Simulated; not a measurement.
Property card for Ca

Ca:
Space group Fm-3m (No. 225); a = 5.5666 Å, b = 5.5666 Å, c = 5.5666 Å, α = 90.00°, β = 90.00°, γ = 90.00°

```json
[
 {"atom": "Ca", "site": "4a", "symmetry": "m-3m", "x": "0.0000", "y": "0.0000", "z": "0.0000"}
]
```
(The calculation used a cell of 1 atom; values per cell refer to that cell.)

Space group Fm-3m (No. 225), fcc (Cu type); conventional cell a = b = c = 5.567 Å, α = β = γ = 90.00°.

Method: r²SCAN in a plane-wave PAW code. The cell and atoms are relaxed at this level. Other levels are named where they apply.

**Cell and energy**

```json
{
  "volume_per_atom": "43.12 Å³",
  "density": "1.54 g/cm³"
}
```

**Electronic structure**

```json
{
  "electronic_character": "metallic (no gap)",
  "Density of states at the Fermi level": "1.3 states/eV per atom (mean over ±0.08 eV)"
}
```

**Mechanics**

```json
{
  "Bulk modulus (Birch–Murnaghan fit)": "17.9 GPa",
  "Pressure derivative B′": "3.3",
  "Elastic constants (relaxed ions, GPa)": "C11 = 22.6, C12 = 15.6, C44 = 17.5",
  "mechanical_stability": "stable (all eigenvalues of C positive)",
  "hill_bulk_and_shear_moduli": "18.0 and 9.3 GPa",
  "Young's modulus": "23.8 GPa",
  "Poisson's ratio": "0.28",
  "debye_temperature_from_the_elastic_constants": "232 K"
}
```

**Phonons**

```json
{
 "dynamical_stability_on_the_path": "stable (no imaginary branch)",
 "zero_point_energy": "21.3 meV/atom",
 "Vibrational entropy at 300 K": "41.5 J/(K·mol of atoms)"
}
```

Measured values beside these (the calculation is for a static lattice, so differences also hold thermal and zero-point effects unless the basis says static lattice):

| quantity | measured | r²SCAN | basis and source |
|---|---|---|---|
| a (Å) | 5.553 | 5.567 | static lattice; 0 K; as given in Gábor I. Csonka, John P. Perdew, Adrienn Ruzsinszky et al., Physical Review B (2009), arXiv:0903.4037 |
| B₀ (GPa) | 18.6 | 17.9 | static lattice; 0 K; corrected for temperature and zero-point phonon effects; sources disagree; as given in H. Levämäki, M. P. J. Punkkinen, K. Kokko et al., Physical Review B (2014), arXiv:1402.3671 |
| C44 (GPa) | 16.0 | 17.5 | temperature not stated; as given in Travis E. Jones, Mark E. Eberhart, Dennis P. Clougherty, Physical Review Letters (2010), arXiv:1012.0803 |

Symmetry was held in the r²SCAN relaxation. As this level gives no gap, shear constants depend on the k-mesh and smearing (Fermi–Dirac, 0.1 eV here). As this level gives no gap, phonon frequencies hold no LO–TO term and depend on the k-mesh and smearing (Fermi–Dirac, 0.1 eV here).

Potentials: the later of the program's two PAW sets.
